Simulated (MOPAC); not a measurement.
Job for MOPAC: PM7 on NH3 (SMILES N), a point of a bond scan (R = 1.014 Å).

```
PM7 1SCF PRECISE CHARGE=0 THREADS=1
H3N

N      0.00036149 1    -0.00090697 1     0.11164536 1
H     -0.58556988 1    -0.73737881 1    -0.26462001 1
H     -0.34890627 1     0.87822083 1    -0.25226163 1
H      0.93194570 1    -0.13449320 1    -0.26463585 1
```

The log:

```
*******************************************************************************
 **                                                                           **
 **                              MOPAC v23.2.5                                **
 **                                                                           **
 *******************************************************************************
 ** MOPAC's Digital Object Identifier: https://doi.org/10.5281/zenodo.6511958 **
 **                                                                           **
 ** Please cite the open-source release paper for use of this MOPAC version:  **
 ** J. E. Moussa and J. J. P. Stewart (2026)                                  **
 ** MOPAC: An open-source semiempirical molecular orbital program             **
 ** J. Open Source Softw., 11(119), 8025, https://doi.org/10.21105/joss.08025 **
 *******************************************************************************

                              PM7 CALCULATION RESULTS

 *******************************************************************************
 *  PM7        - The PM7 Hamiltonian to be used
 *
 *
 *
 *                 CHARGE ON SYSTEM = 0
 *
 *
 *
 *  PRECISE    - TIGHTER CRITERIA TO BE USED
 *  1SCF       - DO 1 SCF AND THEN STOP
 *  THREADS=1  - MULTI-THREADING NOT USED
 *  T=         - A TIME OF 172800.0 SECONDS REQUESTED
 *  DUMP=N     - RESTART FILE WRITTEN EVERY 7200.0 SECONDS REQUESTED
 *******************************************************************************
PM7 1SCF PRECISE CHARGE=0 THREADS=1
 H3N

   ATOM   CHEMICAL          X               Y               Z
  NUMBER   SYMBOL      (ANGSTROMS)     (ANGSTROMS)     (ANGSTROMS)

     1       N          0.00036149  *  -0.00090697  *   0.11164536  *
     2       H         -0.58556988  *  -0.73737881  *  -0.26462001  *
     3       H         -0.34890627  *   0.87822083  *  -0.25226163  *
     4       H          0.93194570  *  -0.13449320  *  -0.26463585  *



          CARTESIAN COORDINATES

    NO.       ATOM           X           Y           Z

     1         N          0.0004     -0.0009      0.1116
     2         H         -0.5856     -0.7374     -0.2646
     3         H         -0.3489      0.8782     -0.2523
     4         H          0.9319     -0.1345     -0.2646

 General Reference for PM7:
 "Optimization of Parameters for Semiempirical Methods VI: More Modifications to the
 NDDO Approximations and Re-optimization of Parameters", J. J. P. Stewart, J. Mol. Mod., 1:32, 19 (2013)
 https://link.springer.com/article/10.1007/s00894-012-1667-x

           Empirical Formula: H3 N  =     4 atoms



      MOLECULAR POINT GROUP   :   C3v


      RHF CALCULATION, NO. OF DOUBLY OCCUPIED LEVELS = 4


 -------------------------------------------------------------------------------
 PM7 1SCF PRECISE CHARGE=0 THREADS=1
 H3N



     1SCF WAS SPECIFIED, SO BFGS WAS NOT USED
     SCF FIELD WAS ACHIEVED


                              PM7 CALCULATION
                                                       MOPAC v23.2.5 Linux




          FINAL HEAT OF FORMATION =         -3.79813 KCAL/MOL =     -15.89136 KJ/MOL


          COSMO AREA              =         47.74 SQUARE ANGSTROMS
          COSMO VOLUME            =         29.97 CUBIC ANGSTROMS

          IONIZATION POTENTIAL    =         10.384016 EV
          HOMO LUMO ENERGIES (EV) =        -10.384  4.520
          NO. OF FILLED LEVELS    =          4
          MOLECULAR WEIGHT        =         17.0304         POINT GROUP:  C3v

          MOLECULAR DIMENSIONS (Angstroms)

            Atom       Atom       Distance
            H     4    H     3     1.63289
            H     3    H     2     1.41412
            H     2    N     1     0.37217


          SCF CALCULATIONS        =          1





   ATOM   CHEMICAL          X               Y               Z
  NUMBER   SYMBOL      (ANGSTROMS)     (ANGSTROMS)     (ANGSTROMS)

     1       N          0.00036149  *  -0.00090697  *   0.11164536  *
     2       H         -0.58556988  *  -0.73737881  *  -0.26462001  *
     3       H         -0.34890627  *   0.87822083  *  -0.25226163  *
     4       H          0.93194570  *  -0.13449320  *  -0.26463585  *

                             CARTESIAN COORDINATES

   1    N        0.000361490    -0.000906970     0.111645360
   2    H       -0.585569880    -0.737378810    -0.264620010
   3    H       -0.348906270     0.878220830    -0.252261630
   4    H        0.931945700    -0.134493200    -0.264635850


           Empirical Formula: H3 N  =     4 atoms



      MOLECULAR POINT GROUP   :   C3v


                  EIGENVALUES
 -35.45902 -16.00425 -16.00425 -10.38402   4.52019   6.67584   6.67584


              NET ATOMIC CHARGES AND DIPOLE CONTRIBUTIONS

  ATOM NO.   TYPE          CHARGE      No. of ELECS.   s-Pop       p-Pop
    1          N          -0.700398        5.7004     1.64478     4.05561
    2          H           0.233466        0.7665     0.76653
    3          H           0.233466        0.7665     0.76653
    4          H           0.233466        0.7665     0.76653
 DIPOLE           X         Y         Z       TOTAL
 POINT-CHG.    -0.004     0.010    -1.252     1.252
 HYBRID        -0.004     0.009    -1.130     1.131
 SUM           -0.008     0.019    -2.382     2.383


          ATOMIC ORBITAL ELECTRON POPULATIONS

     Atom    s        px        py        pz
    1  N   1.64478   1.19278   1.19281   1.67003
    2  H   0.76653
    3  H   0.76653
    4  H   0.76653

 **********************
 *                    *
 * JOB ENDED NORMALLY *
 *                    *
 **********************




 == MOPAC DONE ==
```

The run finished.

Cost: roughly 0.010 core-seconds.
